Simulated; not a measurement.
**The cluster Mg₃H₆: single points with varied inputs**

Aim: run the cluster Mg₃H₆ under a spread of inputs, and see what each costs and gives.

Program: an electronic-structure code, Gaussian basis. Level of theory: the settings change from run to run. These are calculated values, not measurements.

2 further runs of the same task are left out: 2 set aside as unsound or not needed. Runs told in other sessions of the task aren't counted.

## 1. The geometry

The structure was relaxed beforehand with r2SCAN-D4 in a triple-zeta def2 set.

9 atoms, charge 0, spin multiplicity 1.

Atoms are counted from 1 here; the program's logs count them from 0.

Bond lengths: Mg1–Mg2 2.618 Å, Mg1–Mg3 2.618 Å, Mg1–H4 1.769 Å, Mg1–H6 1.769 Å, Mg1–H8 2.012 Å, Mg1–H9 2.013 Å, Mg2–Mg3 3.152 Å, Mg2–H5 1.702 Å, Mg2–H6 1.991 Å, Mg2–H8 2.004 Å, Mg2–H9 2.004 Å, Mg3–H4 1.991 Å, Mg3–H7 1.702 Å, Mg3–H8 2.005 Å, Mg3–H9 2.004 Å. Angles: Mg2–Mg1–Mg3 74.0°, Mg2–Mg1–H4 123.5°, Mg2–Mg1–H6 49.5°, Mg2–Mg1–H8 49.2°, Mg2–Mg1–H9 49.2°, Mg3–Mg1–H4 49.5°, Mg3–Mg1–H6 123.5°, Mg3–Mg1–H8 49.2°, Mg3–Mg1–H9 49.2°, H4–Mg1–H6 173.0°, H4–Mg1–H8 87.1°, H4–Mg1–H9 87.1°, H6–Mg1–H8 87.1°, H6–Mg1–H9 87.1°, H8–Mg1–H9 70.1°, Mg1–Mg2–Mg3 53.0°, Mg1–Mg2–H5 174.7°, Mg1–Mg2–H6 42.5° and more.

## 2. PBE0-DH/STO-3G

Set apart from the defaults: charge +1, multiplicity 2.

in.yaml

```yaml
crystal:
  periodic: [false, false, false]
  atoms:
    - {symbol: Mg, position_ang: [-0.699176, -0.400220, 1.380862]}
    - {symbol: Mg, position_ang: [1.293684, -1.004731, -0.205079]}
    - {symbol: Mg, position_ang: [-0.863813, 1.250779, -0.643775]}
    - {symbol: H, position_ang: [-1.859805, 0.890824, 1.041779]}
    - {symbol: H, position_ang: [2.627682, -1.509867, -1.132689]}
    - {symbol: H, position_ang: [0.557081, -1.636143, 1.533253]}
    - {symbol: H, position_ang: [-1.098092, 2.385232, -1.890122]}
    - {symbol: H, position_ang: [-0.653500, -0.742241, -0.601791]}
    - {symbol: H, position_ang: [0.695938, 0.766355, 0.517562]}
basis:
  gaussian: {orbitals: STO-3G}
total_charge: 1
magnetization: {spin_polarized: true, initial_magnetization: 1}
hamiltonian: {xc: {name: PBE0-DH}}
scf: {omitted_lower_state_checks: [starts]}
output: {forces: true}
```

Run with:

```sh
$ dft run in.yaml --threads 4 --pin off --events-out ev --progress --plain --max-ram 3916MiB
```

The program printed, cut to the lines that bear on the results:

```text
Functional definition: PBE0-DH
  name "PBE0-DH"
  cite "Brémond & Adamo, J. Chem. Phys. 135, 024106 (2011) doi:10.1063/1.3604569"
  cite "Perdew, Burke & Ernzerhof, Phys. Rev. Lett. 77, 3865 (1996) doi:10.1103/PhysRevLett.77.3865"
[...]
322 factors; integrals over basis functions are off by at most 5.0e-4 eV
[...]
mean field -16205.80167589 eV, -595.5522269020 hartree, gradient 7.7e-8 eV, S^2 0.774517; 0 other end points of the search recorded, 0 dependent functions left out
3 core orbitals not correlated: weight in the atoms' cores, before any rotation towards them, 1.000 or more for the frozen orbitals, at most 0.000 for the correlated occupied ones
reference -16205.80168765 eV, -595.5522273342 hartree; 18, 17 occupied and 12, 13 virtual orbitals, 322 factors
second order -4.79281905 eV of doubles, -0.00000000 eV of singles
[...]
Total energy: -16206.40079003 eV, -595.5742439406 hartree
Atom 0 at    -0.699176    -0.400220     1.380862 Å, force     0.784239     0.449071    -1.549921 eV/Å
Atom 1 at     1.293684    -1.004731    -0.205079 Å, force    -1.713017     0.822227     1.145595 eV/Å
Atom 2 at    -0.863813     1.250779    -0.643775 Å, force     0.372700    -1.588384     1.503141 eV/Å
Atom 3 at    -1.859805     0.890824     1.041779 Å, force     1.612755    -0.635557    -0.617421 eV/Å
Atom 4 at     2.627682    -1.509867    -1.132689 Å, force    -0.818852     0.467182     0.721325 eV/Å
Atom 5 at     0.557081    -1.636143     1.533253 Å, force    -0.669438     1.174795    -1.248475 eV/Å
Atom 6 at    -1.098092     2.385232    -1.890122 Å, force     0.063511    -0.899826     0.772035 eV/Å
Atom 7 at    -0.653500    -0.742241    -0.601791 Å, force     0.754232     1.024825     0.193058 eV/Å
Atom 8 at     0.695938     0.766355     0.517562 Å, force    -0.386130    -0.814333    -0.919337 eV/Å
Dipole moment:    -0.065258    -0.037529     0.128859 e Å
Checks for a lower state left out: starts
```

Run time: 2.7 s. Hardware: 4 threads of Arm Neoverse V2, shared host.

Largest force 2.219 eV/Å, ⟨S²⟩ 0.775.

## 3. B97/6-31G

in.yaml: that of step 2 with these lines changed.

```diff
@@ -13,7 +13,4 @@
 basis:
-  gaussian: {orbitals: STO-3G}
-total_charge: 1
-magnetization: {spin_polarized: true, initial_magnetization: 1}
-hamiltonian: {xc: {name: PBE0-DH}}
+  gaussian: {orbitals: 6-31G}
+hamiltonian: {xc: {name: B97}}
 scf: {omitted_lower_state_checks: [starts]}
-output: {forces: true}
```

Launched as before.

The program printed, cut to the lines that bear on the results:

```text
Functional definition: B97
  name "B97"
  cite "Becke, J. Chem. Phys. 107, 8554 (1997) doi:10.1063/1.475007"
[...]
      + integral(e_c_pw_opposite_spin*poly(b97_u_opposite, cos0, cos1, cos2))
[...]
588 factors; integrals over basis functions are off by at most 8.7e-5 eV
[...]
mean field -16425.89879119 eV, -603.6406467021 hartree, gradient 5.1e-5 eV, S^2 0.000000; 0 other end points of the search recorded, 0 dependent functions left out
reference -16425.89883677 eV, -603.6406483770 hartree; 21, 21 occupied and 30, 30 virtual orbitals, 588 factors
Total energy: -16425.89883677 eV, -603.6406483770 hartree
Checks for a lower state left out: starts
```

It took 1.7 s on 4 threads of Arm Neoverse V2, shared host.

## 4. BLYP/def2-SVPD

Set apart from the defaults: charge -1, multiplicity 2, coordinates scaled by 1.05, the search for lower states set to full.

in.yaml

```yaml
crystal:
  periodic: [false, false, false]
  atoms:
    - {symbol: Mg, position_ang: [-0.734135, -0.420231, 1.449906]}
    - {symbol: Mg, position_ang: [1.358369, -1.054968, -0.215332]}
    - {symbol: Mg, position_ang: [-0.907003, 1.313318, -0.675964]}
    - {symbol: H, position_ang: [-1.952795, 0.935366, 1.093868]}
    - {symbol: H, position_ang: [2.759066, -1.585360, -1.189324]}
    - {symbol: H, position_ang: [0.584935, -1.717950, 1.609915]}
    - {symbol: H, position_ang: [-1.152997, 2.504494, -1.984629]}
    - {symbol: H, position_ang: [-0.686175, -0.779353, -0.631881]}
    - {symbol: H, position_ang: [0.730735, 0.804673, 0.543440]}
basis:
  gaussian: {orbitals: def2-SVPD}
total_charge: -1
magnetization: {spin_polarized: true, initial_magnetization: 1}
hamiltonian: {xc: {name: BLYP}}
scf: {lower_state_search: full}
output: {forces: true}
```

Launched as before.

The program printed, cut to the lines that bear on the results:

```text
Functional definition: BLYP
  name "BLYP"
  cite "Becke, Phys. Rev. A 38, 3098 (1988) doi:10.1103/PhysRevA.38.3098"
  cite "Lee, Yang & Parr, Phys. Rev. B 37, 785 (1988) doi:10.1103/PhysRevB.37.785"
[...]
1008 factors; their error is unknown
[...]
mean field -16424.55305497 eV, -603.5911918082 hartree, gradient 1.4e-5 eV, S^2 0.751146; 6 other end points of the search recorded, 0 dependent functions left out
[...]
reference -16424.55344992 eV, -603.5912063225 hartree; 22, 21 occupied and 89, 90 virtual orbitals, 1008 factors
Total energy: -16424.55344992 eV, -603.5912063225 hartree
Atom 0 at    -0.734135    -0.420231     1.449906 Å, force    -0.519969    -0.297799     1.026837 eV/Å
Atom 1 at     1.358369    -1.054968    -0.215332 Å, force    -0.206824    -0.123497     0.415116 eV/Å
Atom 2 at    -0.907003     1.313318    -0.675964 Å, force    -0.213009    -0.116668     0.413823 eV/Å
Atom 3 at    -1.952795     0.935366     1.093868 Å, force     0.304683     0.376575    -0.874741 eV/Å
Atom 4 at     2.759066    -1.585360    -1.189324 Å, force    -0.302807     0.186479     0.114054 eV/Å
Atom 5 at     0.584935    -1.717950     1.609915 Å, force     0.554906     0.115398    -0.823898 eV/Å
Atom 6 at    -1.152997     2.504494    -1.984629 Å, force     0.141964    -0.278657     0.204481 eV/Å
Atom 7 at    -0.686175    -0.779353    -0.631881 Å, force     0.203052     0.161620    -0.169165 eV/Å
Atom 8 at     0.730735     0.804673     0.543440 Å, force     0.038004    -0.023450    -0.306505 eV/Å
Dipole moment:     0.273565     0.156706    -0.539569 e Å
```

It took 4.3 s on 4 threads of Arm Neoverse V2, shared host.

Largest force 1.189 eV/Å, ⟨S²⟩ 0.751.

## 5. CAM-B3LYP/pcseg-2

Set apart from the defaults: finite nuclei, D4 dispersion, relativity set to scalar.

in.yaml

```yaml
crystal:
  periodic: [false, false, false]
  atoms:
    - {symbol: Mg, position_ang: [-0.699176, -0.400220, 1.380862]}
    - {symbol: Mg, position_ang: [1.293684, -1.004731, -0.205079]}
    - {symbol: Mg, position_ang: [-0.863813, 1.250779, -0.643775]}
    - {symbol: H, position_ang: [-1.859805, 0.890824, 1.041779]}
    - {symbol: H, position_ang: [2.627682, -1.509867, -1.132689]}
    - {symbol: H, position_ang: [0.557081, -1.636143, 1.533253]}
    - {symbol: H, position_ang: [-1.098092, 2.385232, -1.890122]}
    - {symbol: H, position_ang: [-0.653500, -0.742241, -0.601791]}
    - {symbol: H, position_ang: [0.695938, 0.766355, 0.517562]}
basis:
  gaussian: {orbitals: pcseg-2, nuclear_model: gaussian}
hamiltonian: {xc: {name: CAM-B3LYP}, dispersion: d4, pseudopotentials: {relativity: scalar}}
scf: {omitted_lower_state_checks: [starts]}
output: {forces: true}
```

Launched as before.

The program printed, cut to the lines that bear on the results:

```text
Functional definition: CAM-B3LYP
  name "CAM-B3LYP"
  cite "Yanai, Tew & Handy, Chem. Phys. Lett. 393, 51 (2004) doi:10.1016/j.cplett.2004.06.011"
  cite "Iikura, Tsuneda, Yanai & Hirao, J. Chem. Phys. 115, 3540 (2001) doi:10.1063/1.1383587"
  cite "Becke, Phys. Rev. A 38, 3098 (1988) doi:10.1103/PhysRevA.38.3098"
  cite "Lee, Yang & Parr, Phys. Rev. B 37, 785 (1988) doi:10.1103/PhysRevB.37.785"
  cite "Vosko, Wilk & Nusair, Can. J. Phys. 58, 1200 (1980) doi:10.1139/p80-159"
[...]
  # Exact exchange under (alpha + beta erf(omega r))/r, Becke's under what is left of 1/r.
[...]
963 factors; their error is unknown
321 factors; integrals over basis functions are off by at most 3.6e-5 eV
[...]
mean field -16454.15747877 eV, -604.6791343163 hartree, gradient 2.7e-5 eV, S^2 0.000000; 0 other end points of the search recorded, 0 dependent functions left out
[...]
Total energy: -16454.36778278 eV, -604.6868628462 hartree
Relativity: scalar
Atom 0 at    -0.699176    -0.400220     1.380862 Å, force     0.046940     0.026743    -0.092025 eV/Å
Atom 1 at     1.293684    -1.004731    -0.205079 Å, force     0.043651    -0.002620    -0.049384 eV/Å
Atom 2 at    -0.863813     1.250779    -0.643775 Å, force     0.009670     0.033220    -0.056523 eV/Å
Atom 3 at    -1.859805     0.890824     1.041779 Å, force     0.047170    -0.078101     0.047816 eV/Å
Atom 4 at     2.627682    -1.509867    -1.132689 Å, force    -0.107479     0.038094     0.078296 eV/Å
Atom 5 at     0.557081    -1.636143     1.533253 Å, force    -0.082499     0.057972     0.021303 eV/Å
Atom 6 at    -1.098092     2.385232    -1.890122 Å, force     0.015707    -0.090846     0.103393 eV/Å
Atom 7 at    -0.653500    -0.742241    -0.601791 Å, force     0.018054     0.013269    -0.022528 eV/Å
Atom 8 at     0.695938     0.766355     0.517562 Å, force     0.008785     0.002270    -0.030347 eV/Å
Dipole moment:    -0.507493    -0.290475     1.002679 e Å
Checks for a lower state left out: starts
```

It took 1.4 s on 4 threads of Arm Neoverse V2, shared host.

Largest force 0.139 eV/Å, dipole 5.58 D.

## 6. The runs in one table

```csv
level,charge,multiplicity,geometry,functions,energy (eV),time
PBE0-DH/STO-3G,1,2,relaxed,33,-16206.401,2.7 s
B97/6-31G,0,1,relaxed,51,-16425.899,1.7 s
BLYP/def2-SVPD,-1,2,scaled,111,-16424.553,4.3 s
CAM-B3LYP/pcseg-2,0,1,relaxed,141,-16454.368,1.4 s
```

## 7. What came out

| quantity | value |
| --- | --- |
| runs | 4 |
| quickest | CAM-B3LYP/pcseg-2, 1.4 s |
| slowest | BLYP/def2-SVPD, 4.3 s |
| spread of total energies, same state and geometry | 28.5 eV |

BLYP/def2-SVPD took 3 times as long as CAM-B3LYP/pcseg-2. The jobs differ in tasks and options as well as level. Total energies at one charge and spin differ by 28 eV between levels, so only differences within one level mean anything. Some of these runs are scalar-relativistic and others not, which shifts the totals of all-electron atoms past neon by several eV an atom and more; core potentials, where a basis has them, take the core out of the total altogether. At the r2SCAN-D4/def2-TZVP geometry and in the same state, the sound runs without point charges leave forces up to 0.14 eV/Å (CAM-B3LYP/pcseg-2).
